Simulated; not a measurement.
# C2H5NS: a spread of methods and bases, part 2 of 2

Gaussian basis; the settings change from run to run.

### Step 7. B97/def2-mTZVPP

Set apart from the defaults: charge +1, multiplicity 2, a grid of angular degree 47, relativity set to scalar.

in.yaml reads:

```yaml
crystal:
  periodic: [false, false, false]
  atoms:
    - {symbol: N, position_ang: [0.375673, -1.215708, -1.360673]}
    - {symbol: C, position_ang: [0.300987, -0.144962, -0.696418]}
    - {symbol: C, position_ang: [0.090005, -0.172690, 0.780032]}
    - {symbol: S, position_ang: [-1.455675, 0.655019, 1.254127]}
    - {symbol: H, position_ang: [0.510144, -1.023234, -2.352424]}
    - {symbol: H, position_ang: [0.369153, 0.855559, -1.144705]}
    - {symbol: H, position_ang: [0.000460, -1.207759, 1.110733]}
    - {symbol: H, position_ang: [0.923181, 0.292503, 1.310904]}
    - {symbol: H, position_ang: [-1.025327, 1.914974, 1.081427]}
basis:
  gaussian: {orbitals: def2-mTZVPP, final_grid: {core_spheres: 20, valence_spheres: 16, degree: 47}}
total_charge: 1
magnetization: {spin_polarized: true, initial_magnetization: 1}
hamiltonian: {xc: {name: B97}, pseudopotentials: {relativity: scalar}}
output: {forces: true}
```

The run is started by

```console
dft run in.yaml --threads 2 --pin off --events-out ev --progress --plain --max-ram 4352MiB
```

Output, cut to the lines that bear on the results:

```text
Functional definition: B97
  name "B97"
  cite "Becke, J. Chem. Phys. 107, 8554 (1997) doi:10.1063/1.475007"
[...]
      + integral(e_c_pw_opposite_spin*poly(b97_u_opposite, cos0, cos1, cos2))
1050 factors; integrals over basis functions are off by at most 1.1e-3 eV
[...]
mean field -14497.60417617 eV, -532.7771266453 hartree, gradient 3.3e-5 eV, S^2 0.755620; 2 other end points of the search recorded, 0 dependent functions left out
[...]
reference -14497.60419560 eV, -532.7771273591 hartree; 20, 19 occupied and 94, 95 virtual orbitals, 1050 factors
Total energy: -14497.60419560 eV, -532.7771273591 hartree
Relativity: scalar
Atom 0 at     0.375673    -1.215708    -1.360673 Å, force    -0.436586     1.667850     0.585380 eV/Å
Atom 1 at     0.300987    -0.144962    -0.696418 Å, force     0.182921    -0.628030    -1.629496 eV/Å
Atom 2 at     0.090005    -0.172690     0.780032 Å, force    -0.207935    -0.391536     1.487676 eV/Å
Atom 3 at    -1.455675     0.655019     1.254127 Å, force    -0.030019    -0.490407     0.100389 eV/Å
Atom 4 at     0.510144    -1.023234    -2.352424 Å, force     0.330199    -0.631829    -0.418529 eV/Å
Atom 5 at     0.369153     0.855559    -1.144705 Å, force     0.083649    -0.093532    -0.074758 eV/Å
Atom 6 at     0.000460    -1.207759     1.110733 Å, force    -0.094459    -0.087469     0.053077 eV/Å
Atom 7 at     0.923181     0.292503     1.310904 Å, force     0.111009     0.220804    -0.041775 eV/Å
Atom 8 at    -1.025327     1.914974     1.081427 Å, force     0.061221     0.434149    -0.061965 eV/Å
Dipole moment:     0.116991     0.521115    -0.004064 e Å
```

It took 8 s on 2 threads of Arm Neoverse V1, shared host.

Largest force 1.821 eV/Å, ⟨S²⟩ 0.756.

### Step 8. B97M-V/ANO-RCC-VTZP

Set apart from the defaults: coordinates scaled by 1.05, a grid of angular degree 47.

in.yaml reads:

```yaml
crystal:
  periodic: [false, false, false]
  atoms:
    - {symbol: N, position_ang: [0.394456, -1.276494, -1.428707]}
    - {symbol: C, position_ang: [0.316037, -0.152211, -0.731239]}
    - {symbol: C, position_ang: [0.094505, -0.181324, 0.819033]}
    - {symbol: S, position_ang: [-1.528459, 0.687770, 1.316833]}
    - {symbol: H, position_ang: [0.535651, -1.074396, -2.470045]}
    - {symbol: H, position_ang: [0.387611, 0.898337, -1.201940]}
    - {symbol: H, position_ang: [0.000483, -1.268147, 1.166269]}
    - {symbol: H, position_ang: [0.969340, 0.307128, 1.376449]}
    - {symbol: H, position_ang: [-1.076594, 2.010722, 1.135498]}
basis:
  gaussian: {orbitals: ANO-RCC-VTZP, final_grid: {core_spheres: 20, valence_spheres: 16, degree: 47}}
hamiltonian: {xc: {name: B97M-V}}
```

Same command.

Output, cut to the lines that bear on the results:

```text
Functional definition: B97M-V
  name "B97M-V"
  cite "Mardirossian & Head-Gordon, J. Chem. Phys. 142, 074111 (2015) doi:10.1063/1.4907719"
  cite "Becke, J. Chem. Phys. 107, 8554 (1997) doi:10.1063/1.475007"
  cite "Vydrov & Van Voorhis, J. Chem. Phys. 133, 244103 (2010) doi:10.1063/1.3521275"
  # Of w^i u^j: cxij and so on, Table III.
[...]
  gx(w, u) = cx00 + cx01*u + cx02*u^2 + (cx10 + cx11*u)*w
  gss(w, u) = css00 + css02*u^2 + css10*w + (css32*w^3 + css42*w^4)*u^2
  gos(w, u) = cos00 + cos01*u + cos03*u^3 + cos10*w + cos32*w^3*u^2
[...]
      + integral(e_c_pw_mod_opposite_spin*gos(b97_w_opposite, b97_u_opposite)) + vv10(b, c)
1282 factors; their error is unknown
[...]
mean field -14509.84325081 eV, -533.2269043421 hartree, gradient 4.5e-5 eV, S^2 0.000000; 0 other end points of the search recorded, 0 dependent functions left out
reference -14509.84334636 eV, -533.2269078538 hartree; 20, 20 occupied and 174, 174 virtual orbitals, 1282 factors
Total energy: -14509.84334636 eV, -533.2269078538 hartree
Relativity: scalar
```

Wall time 15 s (2 threads of Arm Neoverse V1, shared host).

### Step 9. RPBE/aug-cc-pVTZ

Options: charge -1, multiplicity 2, D4 dispersion.

in.yaml reads:

```yaml
crystal:
  periodic: [false, false, false]
  atoms:
    - {symbol: N, position_ang: [0.375673, -1.215708, -1.360673]}
    - {symbol: C, position_ang: [0.300987, -0.144962, -0.696418]}
    - {symbol: C, position_ang: [0.090005, -0.172690, 0.780032]}
    - {symbol: S, position_ang: [-1.455675, 0.655019, 1.254127]}
    - {symbol: H, position_ang: [0.510144, -1.023234, -2.352424]}
    - {symbol: H, position_ang: [0.369153, 0.855559, -1.144705]}
    - {symbol: H, position_ang: [0.000460, -1.207759, 1.110733]}
    - {symbol: H, position_ang: [0.923181, 0.292503, 1.310904]}
    - {symbol: H, position_ang: [-1.025327, 1.914974, 1.081427]}
basis:
  gaussian: {orbitals: aug-cc-pVTZ}
total_charge: -1
magnetization: {spin_polarized: true, initial_magnetization: 1}
hamiltonian: {xc: {name: RPBE}, dispersion: d4}
output: {forces: true}
```

Same command.

Output, cut to the lines that bear on the results:

```text
Functional definition: RPBE
  name "RPBE"
  cite "Hammer, Hansen & Nørskov, Phys. Rev. B 59, 7413 (1999) doi:10.1103/PhysRevB.59.7413"
  cite "Perdew, Burke & Ernzerhof, Phys. Rev. Lett. 77, 3865 (1996) doi:10.1103/PhysRevLett.77.3865"
[...]
1256 factors; their error is unknown
[...]
mean field -14481.15564834 eV, -532.1726543965 hartree, gradient 3.0e-6 eV, S^2 0.750131; 10 other end points of the search recorded, 0 dependent functions left out
[...]
reference -14481.15568947 eV, -532.1726559082 hartree; 21, 20 occupied and 282, 283 virtual orbitals, 1256 factors
Total energy: -14481.92878587 eV, -532.2010666767 hartree
Atom 0 at     0.375673    -1.215708    -1.360673 Å, force    -0.049458    -1.203239    -0.131116 eV/Å
Atom 1 at     0.300987    -0.144962    -0.696418 Å, force    -0.066442     0.845399     0.339058 eV/Å
Atom 2 at     0.090005    -0.172690     0.780032 Å, force     0.206588    -0.226435     0.013794 eV/Å
Atom 3 at    -1.455675     0.655019     1.254127 Å, force    -0.776790    -0.426545     0.216977 eV/Å
Atom 4 at     0.510144    -1.023234    -2.352424 Å, force     0.114272     0.131839    -0.563947 eV/Å
Atom 5 at     0.369153     0.855559    -1.144705 Å, force     0.020295     0.205101    -0.038424 eV/Å
Atom 6 at     0.000460    -1.207759     1.110733 Å, force    -0.012420    -0.185364     0.093303 eV/Å
Atom 7 at     0.923181     0.292503     1.310904 Å, force     0.269102     0.215148     0.155036 eV/Å
Atom 8 at    -1.025327     1.914974     1.081427 Å, force     0.294854     0.644096    -0.084681 eV/Å
Dipole moment:    -0.925900    -0.696640     0.948354 e Å
```

Run time: 63 s. Hardware: 2 threads of Arm Neoverse V1, shared host; peak memory 1.3 GiB.

Largest force 1.211 eV/Å, ⟨S²⟩ 0.750.

### Step 10. PBE0/def2-mTZVPP

Options: unrestricted orbitals, D3(BJ) dispersion.

in.yaml: that of step 9 with these lines changed.

```diff
@@ -13,6 +13,4 @@
 basis:
-  gaussian: {orbitals: aug-cc-pVTZ}
-total_charge: -1
-magnetization: {spin_polarized: true, initial_magnetization: 1}
-hamiltonian: {xc: {name: RPBE}, dispersion: d4}
-output: {forces: true}
+  gaussian: {orbitals: def2-mTZVPP}
+magnetization: {spin_polarized: true, initial_magnetization: 0}
+hamiltonian: {xc: {name: PBE0}, dispersion: d3bj}
```

The command is unchanged.

Output:

```text
Functional definition: PBE0
  name "PBE0"
  cite "Adamo & Barone, J. Chem. Phys. 110, 6158 (1999) doi:10.1063/1.478522"
  cite "Perdew, Burke & Ernzerhof, Phys. Rev. Lett. 77, 3865 (1996) doi:10.1103/PhysRevLett.77.3865"
  parent pbe
  parameter a = 0.25
  parameter kappa = 0.804
  parameter beta = 0.06672455060314922
  exchange = (1 - a)*pbe_x(kappa = kappa, mu = beta*pi^2/3) + a*exact_x
  correlation = pbe_c(beta = beta)
1066 factors; their error is unknown
mean field evaluation 1: about -14467.0499 eV, gradient 3.8e1 eV
mean field evaluation 2: about -14461.3170 eV, gradient 5.1e1 eV
mean field evaluation 4: about -14473.3509 eV, gradient 4.1e0 eV
mean field evaluation 8: about -14473.4249 eV, gradient 4.8e-2 eV
mean field evaluation 16: about -14473.4880 eV, gradient 1.9e-5 eV
mean field -14473.48799638 eV, -531.8908733845 hartree, gradient 1.9e-5 eV, S^2 0.000000; 0 other end points of the search recorded, 0 dependent functions left out
reference -14473.48801840 eV, -531.8908741936 hartree; 20, 20 occupied and 94, 94 virtual orbitals, 1066 factors
Total energy: -14473.64375515 eV, -531.8965974135 hartree
```

Run time: 2.8 s. Hardware: 2 threads of Arm Neoverse V1, shared host.

⟨S²⟩ 0.000.

### Step 11. All runs side by side

```
              level  charge  multiplicity  geometry  functions  energy (eV)   time
   revPBE/6-31++G**       0             1   relaxed        110   -14505.247  2.2 s
    HF/x2c-TZVPPall       1             2    shaken        205   -14462.675   15 s
  SVWN5/aug-pcseg-2       0             1   relaxed        303   -14412.932    4 s
  HSE06/aug-pcseg-2       0             1    scaled        303   -14471.720   14 s
 r2SCAN0/def2-TZVPP       0             1   relaxed        205   -14478.517    5 s
    B97/def2-mTZVPP       1             2   relaxed        114   -14497.604    8 s
B97M-V/ANO-RCC-VTZP       0             1    scaled        194   -14509.843   15 s
   RPBE/aug-cc-pVTZ      -1             2   relaxed        303   -14481.929   63 s
   PBE0/def2-mTZVPP       0             1   relaxed        114   -14473.644  2.8 s
```

### Step 12. Results

The summary covers parts 1 to 2.

| quantity | value |
| --- | --- |
| runs | 9 |
| quickest | revPBE/6-31++G**, 2.2 s |
| slowest | RPBE/aug-cc-pVTZ, 63 s |
| spread of total energies, same state and geometry | 92.3 eV |
| dipole, same state and geometry | 2.40 to 2.62 D |

RPBE/aug-cc-pVTZ took 29 times as long as revPBE/6-31++G**. The jobs differ in tasks and options as well as level. Total energies at one charge and spin differ by 92 eV between levels, so only differences within one level mean anything. Some of these runs are scalar-relativistic and others not, which shifts the totals of all-electron atoms past neon by eV; core potentials, where a basis has them, take the core out of the total altogether. At the PBE0-D4/def2-TZVP geometry and in the same state, runs without warnings or point charges leave forces up to 1.58 eV/Å (revPBE/6-31++G**), against 9.4 eV/Å where the atoms were moved.
